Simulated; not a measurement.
**AlN2H5: one molecule under many settings**

Aim: run AlN2H5 under a spread of inputs, and see what each costs and gives.

Computed with an electronic-structure code, Gaussian basis. Level: the settings change from run to run.

## (1) The geometry

The geometry comes from an earlier relaxation with PBE0-D4 in a triple-zeta def2 set; it is a stationary point, not always the lowest conformer.

SMILES `[NH2][AlH][NH2]`, 8 atoms, charge 0, spin multiplicity 1.

Atoms are counted from 1 here; the program's logs count them from 0.

Bond lengths: N1–Al2 1.769 Å, N1–H4 1.006 Å, N1–H5 1.007 Å, Al2–N3 1.769 Å, Al2–H6 1.580 Å, N3–H7 1.006 Å, N3–H8 1.007 Å. Angles: Al2–N1–H4 126.5°, Al2–N1–H5 123.5°, H4–N1–H5 110.1°, N1–Al2–N3 120.4°, N1–Al2–H6 119.8°, N3–Al2–H6 119.8°, Al2–N3–H7 126.5°, Al2–N3–H8 123.5°, H7–N3–H8 110.1°.

## (2) r2SCAN50/STO-3G

Set apart from the defaults: atoms shaken by 0.08 Å, the search for lower states set to full.

Input file in.yaml:

```yaml
crystal:
  periodic: [false, false, false]
  atoms:
    - {symbol: N, position_ang: [-0.953975, 0.654403, -1.020360]}
    - {symbol: Al, position_ang: [0.074112, 0.636326, 0.286866]}
    - {symbol: N, position_ang: [0.899154, -1.132628, 0.845641]}
    - {symbol: H, position_ang: [-1.368640, -0.181497, -1.619115]}
    - {symbol: H, position_ang: [-1.377215, 1.615878, -1.315528]}
    - {symbol: H, position_ang: [0.746513, 1.900414, 1.021426]}
    - {symbol: H, position_ang: [0.634600, -2.077343, 0.359553]}
    - {symbol: H, position_ang: [1.449790, -1.450147, 1.491470]}
basis:
  gaussian: {orbitals: STO-3G}
hamiltonian: {xc: {name: r2SCAN50}}
scf: {lower_state_search: full}
output: {forces: true}
```

Launch:

```
$ dft run in.yaml --threads 4 --pin off --events-out ev --progress --plain --max-ram 10444MiB
```

The program printed (excerpt; [...] marks lines left out):

```text
Functional definition: r2SCAN50
  name "r2SCAN50"
  cite "Bursch, Neugebauer, Ehlert & Grimme, J. Chem. Phys. 156, 134105 (2022) doi:10.1063/5.0086040"
  cite "Furness, Kaplan, Ning, Perdew & Sun, J. Phys. Chem. Lett. 11, 8208 (2020) doi:10.1021/acs.jpclett.0c02405"
  cite "Furness, Kaplan, Ning, Perdew & Sun, J. Phys. Chem. Lett. 11, 9248 (2020) doi:10.1021/acs.jpclett.0c03077"
  parent r2scan
[...]
293 factors; integrals over basis functions are off by at most 6.0e-5 eV
[...]
mean field -9535.67105521 eV, -350.4294477692 hartree, gradient 3.4e-5 eV, S^2 0.000000; 0 other end points of the search recorded, 0 dependent functions left out
[...]
reference -9535.67105872 eV, -350.4294478980 hartree; 16, 16 occupied and 8, 8 virtual orbitals, 293 factors
Total energy: -9535.67105872 eV, -350.4294478980 hartree
Atom 0 at    -0.953975     0.654403    -1.020360 Å, force    -3.479608     0.237490    -3.759699 eV/Å
Atom 1 at     0.074112     0.636326     0.286866 Å, force     5.499208    -3.490342     4.553152 eV/Å
Atom 2 at     0.899154    -1.132628     0.845641 Å, force    -8.509511     3.526212    -9.753038 eV/Å
Atom 3 at    -1.368640    -0.181497    -1.619115 Å, force     1.319746     3.123498     2.054752 eV/Å
Atom 4 at    -1.377215     1.615878    -1.315528 Å, force     0.875832    -3.032639     0.361445 eV/Å
Atom 5 at     0.746513     1.900414     1.021426 Å, force    -1.460015    -1.885131    -1.266619 eV/Å
Atom 6 at     0.634600    -2.077343     0.359553 Å, force     0.100496     3.104823     0.737942 eV/Å
Atom 7 at     1.449790    -1.450147     1.491470 Å, force     5.653851    -1.583910     7.072066 eV/Å
Dipole moment:    -0.352903     0.160228    -0.158631 e Å
```

It took 0.7 s on 4 threads of Intel Xeon Platinum 8259CL at 2.50GHz, shared host.

Largest force 13.415 eV/Å, dipole 2.01 D.

## (3) PBE-QIDH/6-31G*

Input file in.yaml:

```yaml
crystal:
  periodic: [false, false, false]
  atoms:
    - {symbol: N, position_ang: [-0.978083, 0.659938, -1.012524]}
    - {symbol: Al, position_ang: [0.229882, 0.478217, 0.267202]}
    - {symbol: N, position_ang: [0.796370, -1.129266, 0.741535]}
    - {symbol: H, position_ang: [-1.410399, -0.082332, -1.536937]}
    - {symbol: H, position_ang: [-1.332359, 1.550977, -1.318874]}
    - {symbol: H, position_ang: [0.806206, 1.759161, 0.990809]}
    - {symbol: H, position_ang: [0.499508, -2.007767, 0.350407]}
    - {symbol: H, position_ang: [1.480975, -1.286029, 1.462682]}
basis:
  gaussian: {orbitals: "6-31G*"}
hamiltonian: {xc: {name: PBE-QIDH}}
output: {forces: true}
```

Launched as before.

The program printed (excerpt; [...] marks lines left out):

```text
Functional definition: PBE-QIDH
  name "PBE-QIDH"
  cite "Brémond, Sancho-García, Pérez-Jiménez & Adamo, J. Chem. Phys. 141, 031101 (2014) doi:10.1063/1.4890314"
  cite "Perdew, Burke & Ernzerhof, Phys. Rev. Lett. 77, 3865 (1996) doi:10.1103/PhysRevLett.77.3865"
[...]
597 factors; integrals over basis functions are off by at most 5.8e-4 eV
[...]
mean field -9644.83386436 eV, -354.4411070120 hartree, gradient 4.0e-6 eV, S^2 0.000000; 0 other end points of the search recorded, 0 dependent functions left out
7 core orbitals not correlated: weight in the atoms' cores, before any rotation towards them, 1.000 or more for the frozen orbitals, at most 0.000 for the correlated occupied ones
reference -9644.83387635 eV, -354.4411074526 hartree; 9, 9 occupied and 43, 43 virtual orbitals, 597 factors
second order -11.82378929 eV of doubles, -0.00000000 eV of singles
[...]
Total energy: -9648.77513944 eV, -354.5859461999 hartree
Atom 0 at    -0.978083     0.659938    -1.012524 Å, force    -0.139558     0.035049    -0.146689 eV/Å
Atom 1 at     0.229882     0.478217     0.267202 Å, force     0.039312     0.087400     0.049389 eV/Å
Atom 2 at     0.796370    -1.129266     0.741535 Å, force     0.074145    -0.180445     0.064552 eV/Å
Atom 3 at    -1.410399    -0.082332    -1.536937 Å, force     0.013583     0.001994     0.014624 eV/Å
Atom 4 at    -1.332359     1.550977    -1.318874 Å, force     0.009010    -0.004594     0.009332 eV/Å
Atom 5 at     0.806206     1.759161     0.990809 Å, force     0.013597     0.030237     0.017071 eV/Å
Atom 6 at     0.499508    -2.007767     0.350407 Å, force    -0.003914     0.019576    -0.002469 eV/Å
Atom 7 at     1.480975    -1.286029     1.462682 Å, force    -0.006175     0.010783    -0.005809 eV/Å
Dipole moment:    -0.101588    -0.225788    -0.127545 e Å
```

Wall time 1.2 s (4 threads of Intel Xeon Platinum 8259CL at 2.50GHz, shared host).

Largest force 0.205 eV/Å, dipole 1.34 D.

## (4) B3LYP5/def2-TZVPD

Options: charge -1, multiplicity 2, a point charge of 2.00 e beside it.

in.yaml: that of step 3 with these lines changed.

```diff
@@ -12,4 +12,6 @@
 basis:
-  gaussian: {orbitals: "6-31G*"}
-hamiltonian: {xc: {name: PBE-QIDH}}
+  gaussian: {orbitals: def2-TZVPD, point_charges: [{charge: 2.00, position_ang: [5.466, -0.266, 0.750]}]}
+total_charge: -1
+magnetization: {spin_polarized: true, initial_magnetization: 1}
+hamiltonian: {xc: {name: B3LYP5}}
 output: {forces: true}
```

Launched as before.

The program printed (excerpt; [...] marks lines left out):

```text
Functional definition: B3LYP5
  name "B3LYP5"
  cite "Stephens, Devlin, Chabalowski & Frisch, J. Phys. Chem. 98, 11623 (1994) doi:10.1021/j100096a001"
  cite "Becke, Phys. Rev. A 38, 3098 (1988) doi:10.1103/PhysRevA.38.3098"
  cite "Lee, Yang & Parr, Phys. Rev. B 37, 785 (1988) doi:10.1103/PhysRevB.37.785"
  cite "Vosko, Wilk & Nusair, Can. J. Phys. 58, 1200 (1980) doi:10.1139/p80-159"
[...]
893 factors; their error is unknown
[...]
a density is far from that of the atoms, so the factors are made again for it
1222 factors; integrals over basis functions are off by at most 1.2e-3 eV
mean field -9667.92562551 eV, -355.2897135823 hartree, gradient 2.0e-5 eV, S^2 0.750304; 0 other end points of the search recorded, 0 dependent functions left out
[...]
reference -9667.92590318 eV, -355.2897237863 hartree; 17, 16 occupied and 145, 146 virtual orbitals, 1222 factors
Total energy: -9667.92590318 eV, -355.2897237863 hartree
Atom 0 at    -0.978083     0.659938    -1.012524 Å, force    -1.241447     0.379180     1.281915 eV/Å
Atom 1 at     0.229882     0.478217     0.267202 Å, force     4.184727    -0.400974    -1.927181 eV/Å
Atom 2 at     0.796370    -1.129266     0.741535 Å, force     0.393259    -0.262630    -0.068101 eV/Å
Atom 3 at    -1.410399    -0.082332    -1.536937 Å, force     0.102185    -0.027873    -0.032504 eV/Å
Atom 4 at    -1.332359     1.550977    -1.318874 Å, force    -0.034318    -0.019310     0.124541 eV/Å
Atom 5 at     0.806206     1.759161     0.990809 Å, force     0.101687    -0.240376     0.029487 eV/Å
Atom 6 at     0.499508    -2.007767     0.350407 Å, force     0.022010    -0.049920     0.000404 eV/Å
Atom 7 at     1.480975    -1.286029     1.462682 Å, force     0.054507     0.220743     0.333597 eV/Å
Dipole moment:    -3.027159    -0.139033    -1.189815 e Å
```

It took 5.5 s on 4 threads of Intel Xeon Platinum 8259CL at 2.50GHz, shared host; peak memory 0.42 GiB.

Largest force 4.625 eV/Å, ⟨S²⟩ 0.750.

## (5) PBE0-DH/def2-SVP

This run has unrestricted orbitals, high accuracy.

in.yaml: that of step 4 with these lines changed.

```diff
@@ -12,6 +12,6 @@
 basis:
-  gaussian: {orbitals: def2-TZVPD, point_charges: [{charge: 2.00, position_ang: [5.466, -0.266, 0.750]}]}
-total_charge: -1
-magnetization: {spin_polarized: true, initial_magnetization: 1}
-hamiltonian: {xc: {name: B3LYP5}}
+  gaussian: {orbitals: def2-SVP}
+magnetization: {spin_polarized: true, initial_magnetization: 0}
+hamiltonian: {xc: {name: PBE0-DH}}
+accuracy: high
 output: {forces: true}
```

Launched as before.

The program printed (excerpt; [...] marks lines left out):

```text
Functional definition: PBE0-DH
  name "PBE0-DH"
  cite "Brémond & Adamo, J. Chem. Phys. 135, 024106 (2011) doi:10.1063/1.3604569"
  cite "Perdew, Burke & Ernzerhof, Phys. Rev. Lett. 77, 3865 (1996) doi:10.1103/PhysRevLett.77.3865"
[...]
1605 factors; integrals over basis functions are off by at most 8.9e-9 eV
[...]
mean field -9646.48509909 eV, -354.5017887690 hartree, gradient 3.1e-8 eV, S^2 0.000000; 0 other end points of the search recorded, 0 dependent functions left out
7 core orbitals not correlated: weight in the atoms' cores, before any rotation towards them, 1.000 or more for the frozen orbitals, at most 0.000 for the correlated occupied ones
reference -9646.48510087 eV, -354.5017888345 hartree; 9, 9 occupied and 55, 55 virtual orbitals, 1605 factors
second order -13.76348573 eV of doubles, -0.00000000 eV of singles
[...]
Total energy: -9648.20553658 eV, -354.5650136809 hartree
Atom 0 at    -0.978083     0.659938    -1.012524 Å, force     0.105124     0.002595     0.112883 eV/Å
Atom 1 at     0.229882     0.478217     0.267202 Å, force     0.014713     0.032720     0.018503 eV/Å
Atom 2 at     0.796370    -1.129266     0.741535 Å, force    -0.037914     0.146790    -0.028511 eV/Å
Atom 3 at    -1.410399    -0.082332    -1.536937 Å, force    -0.073650    -0.087945    -0.086261 eV/Å
Atom 4 at    -1.332359     1.550977    -1.318874 Å, force    -0.068539     0.113371    -0.064076 eV/Å
Atom 5 at     0.806206     1.759161     0.990809 Å, force    -0.008933    -0.019837    -0.011217 eV/Å
Atom 6 at     0.499508    -2.007767     0.350407 Å, force    -0.026779    -0.135209    -0.039821 eV/Å
Atom 7 at     1.480975    -1.286029     1.462682 Å, force     0.095977    -0.052485     0.098499 eV/Å
Dipole moment:    -0.104809    -0.232947    -0.131590 e Å
```

It took 6.5 s on 4 threads of Intel Xeon Platinum 8259CL at 2.50GHz, shared host.

Largest force 0.154 eV/Å, dipole 1.38 D, ⟨S²⟩ 0.000.

## (6) wB97/cc-pVTZ

Options: charge +1, multiplicity 2, atoms shaken by 0.15 Å, a point charge of -1.00 e beside it, the search for lower states set to full.

Input file in.yaml:

```yaml
crystal:
  periodic: [false, false, false]
  atoms:
    - {symbol: N, position_ang: [-1.219734, 0.698043, -1.036429]}
    - {symbol: Al, position_ang: [0.276759, 0.621705, 0.319766]}
    - {symbol: N, position_ang: [0.849810, -1.175548, 0.608222]}
    - {symbol: H, position_ang: [-1.287318, -0.192644, -1.776119]}
    - {symbol: H, position_ang: [-1.510867, 1.650403, -1.297101]}
    - {symbol: H, position_ang: [0.764095, 1.900136, 0.857678]}
    - {symbol: H, position_ang: [0.659184, -1.900481, 0.441666]}
    - {symbol: H, position_ang: [1.453977, -1.428479, 1.746325]}
basis:
  gaussian: {orbitals: cc-pVTZ, point_charges: [{charge: -1.00, position_ang: [5.209, 0.526, -0.825]}]}
total_charge: 1
magnetization: {spin_polarized: true, initial_magnetization: 1}
hamiltonian: {xc: {name: wB97}}
scf: {lower_state_search: full}
output: {forces: true}
```

Launched as before.

The program printed (excerpt; [...] marks lines left out):

```text
Functional definition: wB97
  name "wB97"
  cite "Chai & Head-Gordon, J. Chem. Phys. 128, 084106 (2008) doi:10.1063/1.2834918"
  cite "Becke, J. Chem. Phys. 107, 8554 (1997) doi:10.1063/1.475007"
[...]
  # The coefficients of nought are those of the uniform gas.
[...]
      + integral(e_c_pw_opposite_spin*poly(b97_u_opposite, 1, cos1, cos2, cos3, cos4))
923 factors; their error is unknown
311 factors; integrals over basis functions are off by at most 2.9e-5 eV
[...]
mean field -9649.71699093 eV, -354.6205586035 hartree, gradient 2.1e-5 eV, S^2 0.764109; 7 other end points of the search recorded, 0 dependent functions left out
[...]
reference -9649.71698012 eV, -354.6205582064 hartree; 16, 15 occupied and 148, 149 virtual orbitals, 923 factors
Total energy: -9649.71698012 eV, -354.6205582064 hartree
Atom 0 at    -1.219734     0.698043    -1.036429 Å, force     1.766612    -2.716632    -1.418483 eV/Å
Atom 1 at     0.276759     0.621705     0.319766 Å, force     0.745997    -4.496139    -0.186617 eV/Å
Atom 2 at     0.849810    -1.175548     0.608222 Å, force     7.685517    25.336711    10.770892 eV/Å
Atom 3 at    -1.287318    -0.192644    -1.776119 Å, force    -0.339061     3.489239     2.247561 eV/Å
Atom 4 at    -1.510867     1.650403    -1.297101 Å, force    -0.571744    -0.774218    -0.549407 eV/Å
Atom 5 at     0.764095     1.900136     0.857678 Å, force     0.187037     1.309204     0.468173 eV/Å
Atom 6 at     0.659184    -1.900481     0.441666 Å, force    -6.824207   -23.859157    -6.473941 eV/Å
Atom 7 at     1.453977    -1.428479     1.746325 Å, force    -2.228143     1.702893    -4.920594 eV/Å
Dipole moment:    -0.340050     0.247744    -0.457653 e Å
```

Run time: 17 s. Hardware: 4 threads of Intel Xeon Platinum 8259CL at 2.50GHz, shared host; peak memory 0.57 GiB.

Largest force 28.584 eV/Å, ⟨S²⟩ 0.764.

## (7) SPW92/ANO-RCC-VTZP

Options: the search for lower states set to full.

Input file in.yaml:

```yaml
crystal:
  periodic: [false, false, false]
  atoms:
    - {symbol: N, position_ang: [-0.978083, 0.659938, -1.012524]}
    - {symbol: Al, position_ang: [0.229882, 0.478217, 0.267202]}
    - {symbol: N, position_ang: [0.796370, -1.129266, 0.741535]}
    - {symbol: H, position_ang: [-1.410399, -0.082332, -1.536937]}
    - {symbol: H, position_ang: [-1.332359, 1.550977, -1.318874]}
    - {symbol: H, position_ang: [0.806206, 1.759161, 0.990809]}
    - {symbol: H, position_ang: [0.499508, -2.007767, 0.350407]}
    - {symbol: H, position_ang: [1.480975, -1.286029, 1.462682]}
basis:
  gaussian: {orbitals: ANO-RCC-VTZP}
hamiltonian: {xc: {name: SPW92}}
scf: {lower_state_search: full}
```

Launched as before.

The program printed:

```text
Functional definition: SPW92
  name "SPW92"
  cite "Dirac, Proc. Camb. Phil. Soc. 26, 376 (1930) doi:10.1017/S0305004100016108"
  cite "Slater, Phys. Rev. 81, 385 (1951) doi:10.1103/PhysRev.81.385"
  cite "Perdew & Wang, Phys. Rev. B 45, 13244 (1992) doi:10.1103/PhysRevB.45.13244"
  exchange = slater_x
  correlation = pw_c
1128 factors; their error is unknown
mean field evaluation 1: about -9600.2636 eV, gradient 1.1e2 eV
mean field evaluation 2: about -9500.2788 eV, gradient 1.9e2 eV
mean field evaluation 4: about -9621.2924 eV, gradient 9.7e0 eV
mean field evaluation 8: about -9621.5882 eV, gradient 1.1e-1 eV
mean field evaluation 16: about -9621.5680 eV, gradient 1.2e-4 eV
mean field evaluation 32: about -9584.3720 eV, gradient 3.0e1 eV
mean field -9621.56796161 eV, -353.5861008561 hartree, gradient 2.3e-5 eV, S^2 0.000000; 0 other end points of the search recorded, 0 dependent functions left out
reference -9621.56801798 eV, -353.5861029277 hartree; 16, 16 occupied and 148, 148 virtual orbitals, 1128 factors
Total energy: -9621.56801798 eV, -353.5861029277 hartree
Relativity: scalar
```

Wall time 1.7 s (4 threads of Intel Xeon Platinum 8259CL at 2.50GHz, shared host).

## (8) PBE/def2-TZVPD

Options: multiplicity 3, the search for lower states set to full.

in.yaml: that of step 7 with these lines changed.

```diff
@@ -12,4 +12,5 @@
 basis:
-  gaussian: {orbitals: ANO-RCC-VTZP}
-hamiltonian: {xc: {name: SPW92}}
+  gaussian: {orbitals: def2-TZVPD}
+magnetization: {spin_polarized: true, initial_magnetization: 2}
+hamiltonian: {xc: {name: PBE}}
 scf: {lower_state_search: full}
```

The command is unchanged.

The program printed (excerpt; [...] marks lines left out):

```text
Functional definition: PBE
  name "PBE"
  cite "Perdew, Burke & Ernzerhof, Phys. Rev. Lett. 77, 3865 (1996) doi:10.1103/PhysRevLett.77.3865"
  parent pbe
[...]
877 factors; their error is unknown
[...]
mean field -9649.46607148 eV, -354.6113374837 hartree, gradient 3.5e-6 eV, S^2 2.004666; 19 other end points of the search recorded, 0 dependent functions left out
reference -9649.46612984 eV, -354.6113396286 hartree; 17, 15 occupied and 145, 147 virtual orbitals, 877 factors
Total energy: -9649.46612984 eV, -354.6113396286 hartree
```

It took 21 s on 4 threads of Intel Xeon Platinum 8259CL at 2.50GHz, shared host; peak memory 0.42 GiB.

⟨S²⟩ 2.005.

## (9) PBEsol/STO-3G

Options: D3(BJ) dispersion.

in.yaml: that of step 8 with these lines changed.

```diff
@@ -12,5 +12,4 @@
 basis:
-  gaussian: {orbitals: def2-TZVPD}
-magnetization: {spin_polarized: true, initial_magnetization: 2}
-hamiltonian: {xc: {name: PBE}}
-scf: {lower_state_search: full}
+  gaussian: {orbitals: STO-3G}
+hamiltonian: {xc: {name: PBEsol}, dispersion: d3bj}
+output: {forces: true}
```

The command is unchanged.

The program printed (excerpt; [...] marks lines left out):

```text
Functional definition: PBEsol
  name "PBEsol"
  cite "Perdew et al., Phys. Rev. Lett. 100, 136406 (2008) doi:10.1103/PhysRevLett.100.136406"
  cite "Perdew, Burke & Ernzerhof, Phys. Rev. Lett. 77, 3865 (1996) doi:10.1103/PhysRevLett.77.3865"
  parent pbesol
[...]
294 factors; integrals over basis functions are off by at most 5.3e-5 eV
[...]
mean field -9507.07362929 eV, -349.3785117504 hartree, gradient 3.9e-6 eV, S^2 0.000000; 0 other end points of the search recorded, 0 dependent functions left out
[...]
reference -9507.07365270 eV, -349.3785126107 hartree; 16, 16 occupied and 8, 8 virtual orbitals, 294 factors
Total energy: -9507.11648903 eV, -349.3800868169 hartree
Atom 0 at    -0.978083     0.659938    -1.012524 Å, force     2.026400    -0.454230     2.134302 eV/Å
Atom 1 at     0.229882     0.478217     0.267202 Å, force     0.254664     0.566045     0.319785 eV/Å
Atom 2 at     0.796370    -1.129266     0.741535 Å, force    -1.042814     2.640344    -0.899436 eV/Å
Atom 3 at    -1.410399    -0.082332    -1.536937 Å, force    -0.742415    -1.288415    -0.901887 eV/Å
Atom 4 at    -1.332359     1.550977    -1.318874 Å, force    -0.600441     1.508253    -0.519231 eV/Å
Atom 5 at     0.806206     1.759161     0.990809 Å, force    -0.536219    -1.191781    -0.673249 eV/Å
Atom 6 at     0.499508    -2.007767     0.350407 Å, force    -0.518373    -1.513867    -0.681108 eV/Å
Atom 7 at     1.480975    -1.286029     1.462682 Å, force     1.159197    -0.266348     1.220825 eV/Å
Dipole moment:    -0.071232    -0.158317    -0.089433 e Å
```

Run time: 0.35 s. Hardware: 4 threads of Intel Xeon Platinum 8259CL at 2.50GHz, shared host.

Largest force 2.978 eV/Å, dipole 0.94 D.

## (10) B97/pcseg-2

Options: high accuracy.

in.yaml: that of step 9 with these lines changed.

```diff
@@ -12,4 +12,4 @@
 basis:
-  gaussian: {orbitals: STO-3G}
-hamiltonian: {xc: {name: PBEsol}, dispersion: d3bj}
-output: {forces: true}
+  gaussian: {orbitals: pcseg-2}
+hamiltonian: {xc: {name: B97}}
+accuracy: high
```

Same command.

The program printed (excerpt; [...] marks lines left out):

```text
Functional definition: B97
  name "B97"
  cite "Becke, J. Chem. Phys. 107, 8554 (1997) doi:10.1063/1.475007"
[...]
      + integral(e_c_pw_opposite_spin*poly(b97_u_opposite, cos0, cos1, cos2))
2979 factors; integrals over basis functions are off by at most 2.5e-8 eV
[...]
mean field -9660.21497264 eV, -355.0063523156 hartree, gradient 2.0e-8 eV, S^2 0.000000; 0 other end points of the search recorded, 0 dependent functions left out
reference -9660.21497559 eV, -355.0063524242 hartree; 16, 16 occupied and 148, 148 virtual orbitals, 2979 factors
Total energy: -9660.21497559 eV, -355.0063524242 hartree
```

Run time: 9.5 s. Hardware: 4 threads of Intel Xeon Platinum 8259CL at 2.50GHz, shared host; peak memory 0.85 GiB.

## (11) All runs side by side

| level | charge | multiplicity | geometry | functions | energy (eV) | time |
| --- | --- | --- | --- | --- | --- | --- |
| r2SCAN50/STO-3G | 0 | 1 | shaken | 24 | -9535.671 | 0.7 s |
| PBE-QIDH/6-31G* | 0 | 1 | relaxed | 59 | -9648.775 | 1.2 s |
| B3LYP5/def2-TZVPD | -1 | 2 | relaxed, point charge | 162 | -9667.926 | 5.5 s |
| PBE0-DH/def2-SVP | 0 | 1 | relaxed | 71 | -9648.206 | 6.5 s |
| wB97/cc-pVTZ | 1 | 2 | shaken, point charge | 164 | -9649.717 | 17 s |
| SPW92/ANO-RCC-VTZP | 0 | 1 | relaxed | 164 | -9621.568 | 1.7 s |
| PBE/def2-TZVPD | 0 | 3 | relaxed | 162 | -9649.466 | 21 s |
| PBEsol/STO-3G | 0 | 1 | relaxed | 24 | -9507.116 | 0.35 s |
| B97/pcseg-2 | 0 | 1 | relaxed | 164 | -9660.215 | 9.5 s |

## (12) Summary of results

| quantity | value |
| --- | --- |
| runs | 9 |
| quickest | PBEsol/STO-3G, 0.35 s |
| slowest | PBE/def2-TZVPD, 21 s |
| spread of total energies, same state and geometry | 153.1 eV |
| dipole, same state and geometry | 0.94 to 1.38 D |

**Reading.** Run time spans a factor of 60, from PBEsol/STO-3G to PBE/def2-TZVPD. The jobs differ in tasks and options as well as level. Total energies at one charge and spin differ by 153 eV between levels, so only differences within one level mean anything. Some of these runs are scalar-relativistic and others not, which shifts the totals of all-electron atoms past neon by eV; core potentials, where a basis has them, take the core out of the total altogether. At the PBE0-D4/def2-TZVP geometry and in the same state, runs without warnings or point charges leave forces up to 2.98 eV/Å (PBEsol/STO-3G), against 13.4 eV/Å where the atoms were moved. At that geometry and state the dipole changes by 47 % between the lowest and highest value.
